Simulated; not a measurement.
Volume per atom of some elemental solids other than molecular ones

Method: r²SCAN-D4 (PAW). References are measured values corrected to a static lattice. The table is a random draw of 8 from 14 solids with such references.

Values in Å³/atom.

| solid | reference | r²SCAN-D4 | error (%) |
|---|---|---|---|
| hcp Hf | 22.30¶ | 22.27 | -0.1 |
| hcp Y | 32.95¶ | 33.20 | +0.8 |
| hcp Tl | 27.99¶ | 29.63 | +5.9 |
| hcp Re | 14.62¶ | 14.62 | 0.0 |
| hcp Co | 10.96¶ | 10.55 | -3.7 |
| body-centred tetragonal In | 25.70¶ | 25.86 | +0.6 |
| hcp Cd | 21.01¶ | 21.54 | +2.5 |
| hcp Os | 13.85¶ | 13.95 | +0.7 |

Over these 8 solids the mean error is +0.8 %, the mean absolute error 1.8 % (median 0.7 %), and the worst case hcp Tl at +5.9 %; the value is too high in 5 of 8 cases. Over all 14, from unrounded values, the mean error is 0.0 % and the mean absolute error 1.6 % (median 0.8 %). Caveats on values not shown: a distance lies near a switch of the dispersion term, which can move the cell (1).

All these references are brought to a static lattice.

Spin–orbit coupling is left out, also for the solids with elements from indium on (hcp Hf, hcp Tl, hcp Re, body-centred tetragonal In, hcp Os); its size isn't shown.

¶ marks references of a special kind: hcp Hf, 22.30 Å³/atom (measured, copied from a table, unchecked, extrapolated to 0 K and zero-point effects removed; as tabulated in Lejaeghere et al. (2013), arXiv:1204.2733); hcp Y, 32.95 Å³/atom (measured, copied from a table, unchecked, extrapolated to 0 K and zero-point effects removed; as tabulated in Lejaeghere et al. (2013), arXiv:1204.2733); hcp Tl, 27.99 Å³/atom (measured, copied from a table, unchecked, extrapolated to 0 K and zero-point effects removed; as tabulated in Lejaeghere et al. (2013), arXiv:1204.2733); hcp Re, 14.62 Å³/atom (measured, copied from a table, unchecked, extrapolated to 0 K and zero-point effects removed; as tabulated in Lejaeghere et al. (2013), arXiv:1204.2733); hcp Co, 10.96 Å³/atom (measured, copied from a table, unchecked, extrapolated to 0 K and zero-point effects removed; as tabulated in Lejaeghere et al. (2013), arXiv:1204.2733); body-centred tetragonal In, 25.70 Å³/atom (measured, copied from a table, unchecked, extrapolated to 0 K and zero-point effects removed; as tabulated in Lejaeghere et al. (2013), arXiv:1204.2733); hcp Cd, 21.01 Å³/atom (measured, copied from a table, unchecked, extrapolated to 0 K and zero-point effects removed; as tabulated in Lejaeghere et al. (2013), arXiv:1204.2733); hcp Os, 13.85 Å³/atom (measured, copied from a table, unchecked, extrapolated to 0 K and zero-point effects removed; as tabulated in Lejaeghere et al. (2013), arXiv:1204.2733).

Differences are worked out from the printed values.

The program's density-functional and Hartree–Fock values are scalar-relativistic unless marked +SOC, with PAW data made under PBE.

The program's runs of these crystals have no spin polarisation, but for hcp Co. Meta-GGAs and exact exchange favour moments, which can bear on hcp Y, hcp Co.

Density-functional runs with spin start from parallel moments for hcp Co.

Not in this set, of the elemental solids other than molecular ones with a reference value in our tables and a result at some level: 2 for a published cell of unstated conditions; 2 for a reference at room or unstated temperature; 2 for a cell known from the COD alone. These can be a level's best or worst cases. Solids without a released value at any level aren't counted. Cubic solids are told by their lattice constant and aren't counted here. Layered and molecular crystals are counted apart. The metals Ce to Yb are counted apart.

References as tabulated in Lejaeghere et al. (2013), arXiv:1204.2733.
